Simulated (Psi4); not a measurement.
# CH4O (methanol) at revPBE/def2-TZVP

Aim: the energy change on altering one bond length of CH4O (methanol) at revPBE/def2-TZVP, from 2 runs. 

The calculation is run with Psi4 1.11.

1 further run of the same task is left out (it didn't finish).

**What was measured.**

NIST CCCBDB quotes, for the gas: dipole moment 1.7 D.

The runs below are set against these values where they give the same quantity.

**1. The structure to begin with**

The species is CH4O (6 atoms), meant as a singlet with charge 0. As SMILES, `CO`. The shape is that of a PBE0-D4/def2-TZVP optimisation.

Bond lengths: C1–O2 1.409 Å, C1–H3 1.090 Å, C1–H4 1.097 Å, C1–H5 1.097 Å, O2–H6 0.959 Å. Angles: C1–O2–H6 108.5°, O2–C1–H3 107.0°, O2–C1–H4 112.4°, O2–C1–H5 112.4°, H3–C1–H4 108.1°, H3–C1–H5 108.1°, H4–C1–H5 108.6°.

**2. A single-point energy at revPBE/def2-TZVP**

The input, ch4o.xyz:

```xyz
6
CH4O
C     -0.088400    -0.207400    -0.275700
O     -0.165000     0.316500     1.030100
H     -0.864700    -0.968400    -0.360900
H      0.878800    -0.683600    -0.479200
H     -0.272700     0.554400    -1.043400
H      0.512100     0.988500     1.129100
```

The input, run.py:

```python
import psi4

psi4.set_memory('1600 MB')
psi4.set_num_threads(1)
psi4.core.set_output_file('output.dat', False)

with open('ch4o.xyz') as f:
    atoms = ''.join(f.readlines()[2:])
mol = psi4.geometry('0 1\n' + atoms + 'symmetry c1')

psi4.set_options({
    'basis': 'def2-TZVP',
    'puream': True,
    'e_convergence': 1e-09,
    'd_convergence': 1e-08,
    'scf_type': 'pk',
    'dft_radial_points': 99,
    'dft_spherical_points': 590,
})

E, wfn = psi4.energy("revpbe", return_wfn=True)
psi4.oeprop(wfn, "MAYER_INDICES", "LOWDIN_CHARGES", "WIBERG_LOWDIN_INDICES")
print('E =', round(E, 9))
for k, v in sorted(psi4.core.scalar_variables().items()):
    print(f'{k:45s} {v:18.10f}')
```

Started as:

```console
$ python run.py
```

output.dat:

```text
[...]
  Running in c1 symmetry.
[...]
  Nuclear repulsion =   40.458002606553038
[...]
  Multiplicity = 1
[...]
  Nalpha       = 9
  Nbeta        = 9
[...]
    Number of basis functions: 86
[...]
   @RKS iter   1:  -115.44283229010077   -1.60949e-01   9.46212e-03 DIIS/ADIIS
[...]
   @RKS iter  11:  -115.73344876753463   -3.55271e-13   1.11265e-09 DIIS
[...]
    Orbital Energies [Eh]
    ---------------------
    Doubly Occupied:
       1A    -18.757152     2A     -9.928097     3A     -0.935810
       4A     -0.617092     5A     -0.458003     6A     -0.387787
       7A     -0.377608     8A     -0.288229     9A     -0.224541
[...]
  @RKS Final Energy:  -115.73344876753463
   => Energetics <=
    Nuclear Repulsion Energy =             40.4580026065530376
    One-Electron Energy =                -237.2727937158223881
    Two-Electron Energy =                  96.5671731084533036
    DFT Exchange-Correlation Energy =     -15.4858307667185748
    Empirical Dispersion Energy =           0.0000000000000000
    VV10 Nonlocal Energy =                  0.0000000000000000
    Total Energy =                       -115.7334487675346253
[...]
 Multipole Moments:
 ------------------------------------------------------------------------------------
     Multipole            Electronic (a.u.)      Nuclear  (a.u.)        Total (a.u.)
 ------------------------------------------------------------------------------------
 L = 1.  Multiply by 2.5417464519 to convert [e a0] to [Debye]
 Dipole X            :         -0.2138509            0.6406786            0.4268277
 Dipole Y            :          0.6033979           -0.3895885            0.2138094
 Dipole Z            :          1.7592568           -2.1569239           -0.3976671
 Magnitude           :                                                    0.6213175
[...]
```

Standard output:

```text
E = -115.733448768
CURRENT ENERGY                                   -115.7334487675
CURRENT REFERENCE ENERGY                         -115.7334487675
DD SOLVATION ENERGY                                 0.0000000000
DFT FUNCTIONAL TOTAL ENERGY                      -115.7334487675
DFT TOTAL ENERGY                                 -115.7334487675
DFT VV10 ENERGY                                     0.0000000000
DFT XC ENERGY                                     -15.4858307667
GRID ELECTRONS ALPHA                                9.0000000913
GRID ELECTRONS BETA                                 9.0000000913
GRID ELECTRONS TOTAL                               18.0000001826
NUCLEAR REPULSION ENERGY                           40.4580026066
ONE-ELECTRON ENERGY                              -237.2727937158
PCM POLARIZATION ENERGY                             0.0000000000
PE ENERGY                                           0.0000000000
SCF ITERATION ENERGY                             -115.7334487675
SCF ITERATIONS                                     11.0000000000
SCF TOTAL ENERGY                                 -115.7334487675
TWO-ELECTRON ENERGY                                96.5671731085
XC GRID RADIAL POINTS                              99.0000000000
XC GRID SPHERICAL POINTS                          590.0000000000
XC GRID TOTAL POINTS                           336116.0000000000
```

Run time: 24 s. Hardware: 1 thread of Intel Xeon Platinum 8259CL at 2.50GHz (Skylake/Cascade Lake), shared host; peak memory 0.72 GiB.

**3. The distorted shape**

The input, ch4o.json:

```json
{
  "schema_name": "qcschema_input",
  "schema_version": 1,
  "molecule": {
    "schema_name": "qcschema_molecule",
    "schema_version": 2,
    "symbols": ["C", "O", "H", "H", "H", "H"],
    "geometry": [-0.55089296, -0.77287909, -0.57712047, -0.69564598, 0.21714843, 1.8904839, -2.01788735, -2.21096067, -0.73812513, 1.27685015, -1.67276667, -0.96167974, -0.89916948, 0.66671427, -2.02786321, 0.96772875, 1.86799427, 2.13368977],
    "molecular_charge": 0,
    "molecular_multiplicity": 1,
    "fix_symmetry": "c1"
  },
  "driver": "energy",
  "model": {
    "method": "revpbe",
    "basis": "def2-TZVP"
  },
  "keywords": {
    "puream": true,
    "e_convergence": 1e-09,
    "d_convergence": 1e-08,
    "scf_type": "pk",
    "dft_radial_points": 99,
    "dft_spherical_points": 590,
    "scf_properties": ["QUADRUPOLE", "LOWDIN_CHARGES", "MAYER_INDICES"]
  }
}
```

Started as:

```console
$ psi4 --qcschema ch4o.json -n 1 --memory 1600MB
```

stdout:

```text
[...]
  Running in c1 symmetry.
[...]
  Nuclear repulsion =   39.232308514468599
[...]
  Multiplicity = 1
[...]
  Nalpha       = 9
  Nbeta        = 9
[...]
    Number of basis functions: 86
[...]
   @RKS iter   1:  -115.37452951239803   -1.88721e-01   9.59507e-03 ADIIS/DIIS
[...]
   @RKS iter  11:  -115.69626905672663   -7.95808e-13   3.52635e-09 DIIS
[...]
    Orbital Energies [Eh]
    ---------------------
    Doubly Occupied:
       1A    -18.775525     2A     -9.926705     3A     -0.902711
       4A     -0.598680     5A     -0.432022     6A     -0.385143
       7A     -0.372413     8A     -0.283205     9A     -0.217678
[...]
  @RKS Final Energy:  -115.69626905672663
   => Energetics <=
    Nuclear Repulsion Energy =             39.2323085144685990
    One-Electron Energy =                -234.9780538723457539
    Two-Electron Energy =                  95.4313582033275623
    DFT Exchange-Correlation Energy =     -15.3818819021770423
    Empirical Dispersion Energy =           0.0000000000000000
    VV10 Nonlocal Energy =                  0.0000000000000000
    Total Energy =                       -115.6962690567266350
[...]
 Multipole Moments:
 ------------------------------------------------------------------------------------
     Multipole            Electronic (a.u.)      Nuclear  (a.u.)        Total (a.u.)
 ------------------------------------------------------------------------------------
 L = 1.  Multiply by 2.5417464519 to convert [e a0] to [Debye]
 Dipole X            :         -0.3698179            0.8070977            0.4372798
 Dipole Y            :          0.4453824           -0.2244229            0.2209594
 Dipole Z            :          1.7295576           -2.1325911           -0.4030334
 Magnitude           :                                                    0.6344073
 L = 2.  Multiply by 1.3450342976 to convert [e a0^2] to [Debye ang]
 Quadrupole XX       :        -17.5765955            8.1163103           -9.4602852
 Quadrupole XY       :         -1.2649976            2.6171963            1.3521986
[...]
```

The result, in JSON:

```text
{
 "driver": "energy",
 "model": {
  "method": "revpbe",
  "basis": "def2-TZVP"
 },
 "success": true,
 "return_result": -115.69626905672663,
 "properties": {
  "calcinfo_nbasis": 86,
  "calcinfo_nmo": 86,
  "calcinfo_nalpha": 9,
  "calcinfo_nbeta": 9,
  "calcinfo_natom": 6,
  "nuclear_repulsion_energy": 39.2323085144686,
  "return_energy": -115.69626905672663,
  "scf_one_electron_energy": -234.97805387234575,
  "scf_two_electron_energy": 95.43135820332756,
  "scf_xc_energy": -15.381881902177042,
  "scf_dipole_moment": [0.43727979726939636, 0.2209594411357353, -0.4030334379531815],
  "scf_total_energy": -115.69626905672663,
  "scf_iterations": 11
 }
}
```

It took 36 s on 1 thread of Intel Xeon Platinum 8259CL at 2.50GHz (Skylake/Cascade Lake), shared host; peak memory 0.72 GiB.

**4. Results**

Level: revPBE/def2-TZVP.

| quantity | value |
| --- | --- |
| first shape: total energy | -115.73345 Eh |
| first shape: dipole moment | 1.58 D |
| first shape: HOMO energy | -6.11 eV |
| first shape: LUMO energy | 0.27 eV |
| first shape: HOMO–LUMO gap | 6.38 eV |
| distorted shape: total energy | -115.69627 Eh |
| distorted shape: dipole moment | 1.61 D |
| distorted shape: HOMO energy | -5.92 eV |
| distorted shape: LUMO energy | -1.47 eV |
| distorted shape: HOMO–LUMO gap | 4.45 eV |
| energy change with the O2–H6 bond stretched from 0.959 to 1.247 Å | 1.012 eV |

What this shows: With the O2–H6 bond stretched from 0.959 to 1.247 Å the energy rises by 1.01 eV (98 kJ/mol). The first shape isn't relaxed at this level, so the change isn't measured from a minimum. The measured dipole moment is 1.70 D (NIST CCCBDB); the computed value is 0.12 D (7 %) too low.
